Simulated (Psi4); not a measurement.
# SiH3Cl (chlorosilane) at HF/cc-pwCVDZ

What is the electrostatic solvation energy at fixed shape (ddCOSMO, cyclohexane) of SiH3Cl (chlorosilane) at HF/cc-pwCVDZ? 

Program for the calculation: Psi4 1.11.

2 further runs of the same task are left out: 2 set aside as unsound or not needed.

**The experiment to reproduce.**

From NIST CCCBDB, for the gas: dipole moment 1.31 D.

How close the calculation comes is told below.

## Step 1: Starting point

SiH3Cl: 5 atoms, total charge 0, spin state singlet. SMILES: `[SiH3]Cl`. The shape is that of a PBE0-D4/def2-TZVP optimisation.

Bond lengths: Si1–Cl2 2.054 Å, Si1–H3 1.481 Å, Si1–H4 1.481 Å, Si1–H5 1.481 Å. Angles: Cl2–Si1–H3 108.5°, Cl2–Si1–H4 108.5°, Cl2–Si1–H5 108.5°, H3–Si1–H4 110.4°, H3–Si1–H5 110.4°, H4–Si1–H5 110.4°.

## Step 2: The charge distribution at HF/cc-pwCVDZ

input.dat reads:

```
memory 1600 MB

molecule system {
  0 1
  Si
  Cl 1 r2
  H 1 r3 2 a3
  H 1 r4 3 a4 2 d4
  H 1 r5 4 a5 3 d5

  r2 = 2.053528
  r3 = 1.480811
  a3 = 108.52006
  r4 = 1.480713
  a4 = 110.40053
  d4 = 118.82183
  r5 = 1.480741
  a5 = 110.40279
  d5 = -122.35535
  symmetry c1
}

set globals {
  scf_type pk
}

energy_value, wavefunction = energy("scf/cc-pwCVDZ", return_wfn=True)
oeprop(wavefunction, "DIPOLE", "MBIS_CHARGES", "MULTIPOLE(3)", "WIBERG_LOWDIN_INDICES")
```

The run is started by

```console
$ psi4 -n 1 input.dat output.dat
```

output.dat:

```text
[...]
  Running in c1 symmetry.
[...]
  Nuclear repulsion =   86.337215321906783
[...]
  Multiplicity = 1
[...]
  Nalpha       = 17
  Nbeta        = 17
[...]
    Number of basis functions: 69
[...]
   @RHF iter   1:  -750.20537501492879   -3.90531e-01   3.21669e-03 ADIIS/DIIS
[...]
   @RHF iter   7:  -750.22943046648686   -1.07372e-08   4.78149e-07 DIIS
[...]
    Orbital Energies [Eh]
    ---------------------
    Doubly Occupied:
       1A   -104.827455     2A    -68.829756     3A    -10.554105
       4A     -8.021014     5A     -8.018884     6A     -8.018884
       7A     -6.174238     8A     -4.281491     9A     -4.280037
      10A     -4.280037    11A     -1.098962    12A     -0.732989
      13A     -0.529678    14A     -0.529668    15A     -0.529200
      16A     -0.450311    17A     -0.450304
[...]
  @RHF Final Energy:  -750.22943046648686
   => Energetics <=
    Nuclear Repulsion Energy =             86.3372153219067826
    One-Electron Energy =               -1209.9191771783305285
    Two-Electron Energy =                 373.3525313899368712
    Total Energy =                       -750.2294304664868605
[...]
 Multipole Moments:
 ------------------------------------------------------------------------------------
     Multipole            Electronic (a.u.)      Nuclear  (a.u.)        Total (a.u.)
 ------------------------------------------------------------------------------------
 L = 1.  Multiply by 2.5417464519 to convert [e a0] to [Debye]
 Dipole X            :          0.0000010           -0.0000018           -0.0000008
 Dipole Y            :         -0.0002698            0.0001725           -0.0000972
 Dipole Z            :          4.6269221           -5.2501854           -0.6232634
 Magnitude           :                                                    0.6232634
[...]
```

It took 3.6 s on 1 thread of AMD EPYC 9R45 (Zen 5), shared host; peak memory 0.31 GiB.

Atomic charges (e):

| atom | MBIS |
| --- | --- |
| Si1 | +1.215 |
| Cl2 | -0.430 |
| H3 | -0.262 |
| H4 | -0.262 |
| H5 | -0.262 |

## Step 3: The charge distribution at HF/cc-pwCVDZ (ddCOSMO cyclohexane)

clh3si.xyz reads:

```xyz
5
ClH3Si
Si    -0.112000     0.018600    -0.030900
Cl     1.838300    -0.513500     0.329900
H     -0.950900    -0.488300     1.079100
H     -0.534700    -0.585700    -1.314900
H     -0.190800     1.495400    -0.104700
```

calc.py reads:

```python
import psi4

psi4.set_memory('1600 MB')
psi4.set_num_threads(1)
psi4.set_output_file('psi4.out', False)

with open('clh3si.xyz') as f:
    atoms = ''.join(f.readlines()[2:])
mol = psi4.geometry('0 1\n' + atoms + 'symmetry c1')

options = {'scf_type': 'pk', 'ddx': True, 'ddx_model': 'cosmo', 'ddx_solvent': 'cyclohexane', 'ddx_radii_set': 'uff'}
psi4.set_options(options)

E, wfn = psi4.energy("hf/cc-pwCVDZ", molecule=mol, return_wfn=True)
psi4.oeprop(wfn, "DIPOLE", "MBIS_CHARGES", "MULTIPOLE(3)", "WIBERG_LOWDIN_INDICES", title="HF")
print('E =', round(E, 9))
```

The run is started by

```console
$ python calc.py
```

psi4.out:

```text
[...]
  Running in c1 symmetry.
[...]
  Nuclear repulsion =   86.337218216617615
[...]
  Multiplicity = 1
[...]
  Nalpha       = 17
  Nbeta        = 17
[...]
    Number of basis functions: 69
[...]
   @RHF iter   1:  -750.20657952815282   -3.91679e-01   3.20819e-03 DIIS/ADIIS
[...]
   @RHF iter   7:  -750.23055817099316   -8.35200e-09   3.26596e-07 DIIS
[...]
    Orbital Energies [Eh]
    ---------------------
    Doubly Occupied:
       1A   -104.828704     2A    -68.827257     3A    -10.555465
       4A     -8.022386     5A     -8.020276     6A     -8.020276
       7A     -6.171686     8A     -4.278964     9A     -4.277449
      10A     -4.277448    11A     -1.100503    12A     -0.730258
      13A     -0.529641    14A     -0.527851    15A     -0.527806
      16A     -0.450605    17A     -0.450577
[...]
  @RHF Final Energy:  -750.23055817099316
   => Energetics <=
    Nuclear Repulsion Energy =             86.3372182166176145
    One-Electron Energy =               -1209.9252545613558141
    Two-Electron Energy =                 373.3586754282922016
    DD Solvation Energy =                 -0.0011972545472214
    Total Energy =                       -750.2305581709932767
[...]
 Multipole Moments:
 ------------------------------------------------------------------------------------
     Multipole            Electronic (a.u.)      Nuclear  (a.u.)        Total (a.u.)
 ------------------------------------------------------------------------------------
 L = 1.  Multiply by 2.5417464519 to convert [e a0] to [Debye]
 Dipole X            :          4.3313119           -4.9863142           -0.6550022
 Dipole Y            :         -1.1801422            1.3603234            0.1801812
 Dipole Z            :          0.8021080           -0.9222995           -0.1201915
 Magnitude           :                                                    0.6898835
[...]
```

Standard output:

```text
E = -750.230558171
```

Run time: 7.2 s. Hardware: 1 thread of AMD EPYC 9R45 (Zen 5), shared host; peak memory 0.33 GiB.

Atomic charges (e):

```
atom    MBIS
 Si1  +1.229
 Cl2  -0.443
  H3  -0.262
  H4  -0.262
  H5  -0.262
```

## Step 4: What came out

Level: HF/cc-pwCVDZ.

| quantity | value |
| --- | --- |
| gas phase: total energy | -750.22943 Eh |
| gas phase: dipole moment | 1.58 D |
| gas phase: HOMO energy | -12.25 eV |
| gas phase: LUMO energy | 3.51 eV |
| gas phase: HOMO–LUMO gap | 15.76 eV |
| ddCOSMO, cyclohexane: total energy | -750.23056 Eh |
| ddCOSMO, cyclohexane: dipole moment | 1.75 D |
| ddCOSMO, cyclohexane: HOMO energy | -12.26 eV |
| ddCOSMO, cyclohexane: LUMO energy | 3.62 eV |
| ddCOSMO, cyclohexane: HOMO–LUMO gap | 15.88 eV |
| ddCOSMO, cyclohexane: solvent term in the energy | -3.1 kJ/mol |
| energy change from gas to solvent at fixed shape | -0.031 eV |

In words: The solvent model (ddCOSMO, cyclohexane) lowers the energy by 0.03 eV (−0.7 kcal/mol) at the same shape. It holds the electrostatic part alone, without cavity or dispersion terms. At HF/cc-pwCVDZ: Experiment gives 1.31 D for the dipole moment (NIST CCCBDB), so the computed value is 0.27 D (21 %) too high.
